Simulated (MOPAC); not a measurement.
Job for MOPAC: PM7 on NH3 (SMILES N).

```
PM7 1SCF PRECISE CHARGE=0 THREADS=1
H3N

N      0.41452016 1    -0.62546238 1    -0.36335327 1
H      1.29003088 1    -0.52808686 1     0.13769779 1
H     -0.09299095 1     0.24524254 1    -0.25634220 1
H     -0.12212494 1    -1.34702964 1     0.10398364 1
```

The log:

```
*******************************************************************************
 **                                                                           **
 **                              MOPAC v23.2.5                                **
 **                                                                           **
 *******************************************************************************
 ** MOPAC's Digital Object Identifier: https://doi.org/10.5281/zenodo.6511958 **
 **                                                                           **
 ** Please cite the open-source release paper for use of this MOPAC version:  **
 ** J. E. Moussa and J. J. P. Stewart (2026)                                  **
 ** MOPAC: An open-source semiempirical molecular orbital program             **
 ** J. Open Source Softw., 11(119), 8025, https://doi.org/10.21105/joss.08025 **
 *******************************************************************************

                              PM7 CALCULATION RESULTS

 *******************************************************************************
 *  PM7        - The PM7 Hamiltonian to be used
 *
 *
 *
 *                 CHARGE ON SYSTEM = 0
 *
 *
 *
 *  PRECISE    - TIGHTER CRITERIA TO BE USED
 *  1SCF       - DO 1 SCF AND THEN STOP
 *  THREADS=1  - MULTI-THREADING NOT USED
 *  T=         - A TIME OF 172800.0 SECONDS REQUESTED
 *  DUMP=N     - RESTART FILE WRITTEN EVERY 7200.0 SECONDS REQUESTED
 *******************************************************************************
PM7 1SCF PRECISE CHARGE=0 THREADS=1
 H3N

   ATOM   CHEMICAL          X               Y               Z
  NUMBER   SYMBOL      (ANGSTROMS)     (ANGSTROMS)     (ANGSTROMS)

     1       N          0.41452016  *  -0.62546238  *  -0.36335327  *
     2       H          1.29003088  *  -0.52808686  *   0.13769779  *
     3       H         -0.09299095  *   0.24524254  *  -0.25634220  *
     4       H         -0.12212494  *  -1.34702964  *   0.10398364  *



          CARTESIAN COORDINATES

    NO.       ATOM           X           Y           Z

     1         N          0.4145     -0.6255     -0.3634
     2         H          1.2900     -0.5281      0.1377
     3         H         -0.0930      0.2452     -0.2563
     4         H         -0.1221     -1.3470      0.1040

 General Reference for PM7:
 "Optimization of Parameters for Semiempirical Methods VI: More Modifications to the
 NDDO Approximations and Re-optimization of Parameters", J. J. P. Stewart, J. Mol. Mod., 1:32, 19 (2013)
 https://link.springer.com/article/10.1007/s00894-012-1667-x

           Empirical Formula: H3 N  =     4 atoms



      MOLECULAR POINT GROUP   :   C3v


      RHF CALCULATION, NO. OF DOUBLY OCCUPIED LEVELS = 4


 -------------------------------------------------------------------------------
 PM7 1SCF PRECISE CHARGE=0 THREADS=1
 H3N



     1SCF WAS SPECIFIED, SO BFGS WAS NOT USED
     SCF FIELD WAS ACHIEVED


                              PM7 CALCULATION
                                                       MOPAC v23.2.5 Linux




          FINAL HEAT OF FORMATION =         -3.80167 KCAL/MOL =     -15.90618 KJ/MOL


          COSMO AREA              =         47.74 SQUARE ANGSTROMS
          COSMO VOLUME            =         30.06 CUBIC ANGSTROMS

          IONIZATION POTENTIAL    =         10.383530 EV
          HOMO LUMO ENERGIES (EV) =        -10.384  4.521
          NO. OF FILLED LEVELS    =          4
          MOLECULAR WEIGHT        =         17.0304         POINT GROUP:  C3v

          MOLECULAR DIMENSIONS (Angstroms)

            Atom       Atom       Distance
            H     3    H     2     1.63281
            H     2    H     4     1.41403
            H     3    N     1     0.37204


          SCF CALCULATIONS        =          1





   ATOM   CHEMICAL          X               Y               Z
  NUMBER   SYMBOL      (ANGSTROMS)     (ANGSTROMS)     (ANGSTROMS)

     1       N          0.41452016  *  -0.62546238  *  -0.36335327  *
     2       H          1.29003088  *  -0.52808686  *   0.13769779  *
     3       H         -0.09299095  *   0.24524254  *  -0.25634220  *
     4       H         -0.12212494  *  -1.34702964  *   0.10398364  *

                             CARTESIAN COORDINATES

   1    N        0.414520160    -0.625462380    -0.363353270
   2    H        1.290030880    -0.528086860     0.137697790
   3    H       -0.092990950     0.245242540    -0.256342200
   4    H       -0.122124940    -1.347029640     0.103983640


           Empirical Formula: H3 N  =     4 atoms



      MOLECULAR POINT GROUP   :   C3v


                  EIGENVALUES
 -35.46107 -16.00541 -16.00505 -10.38353   4.52071   6.67674   6.67708


              NET ATOMIC CHARGES AND DIPOLE CONTRIBUTIONS

  ATOM NO.   TYPE          CHARGE      No. of ELECS.   s-Pop       p-Pop
    1          N          -0.700424        5.7004     1.64467     4.05575
    2          H           0.233475        0.7665     0.76652
    3          H           0.233476        0.7665     0.76652
    4          H           0.233473        0.7665     0.76653
 DIPOLE           X         Y         Z       TOTAL
 POINT-CHG.    -0.189     0.276     1.206     1.252
 HYBRID        -0.171     0.250     1.089     1.130
 SUM           -0.360     0.526     2.295     2.382


          ATOMIC ORBITAL ELECTRON POPULATIONS

     Atom    s        px        py        pz
    1  N   1.64467   1.20365   1.21604   1.63605
    2  H   0.76652
    3  H   0.76652
    4  H   0.76653

 **********************
 *                    *
 * JOB ENDED NORMALLY *
 *                    *
 **********************




 == MOPAC DONE ==
```

The run finished.

Cost: about 0.020 core-seconds (a rough figure).
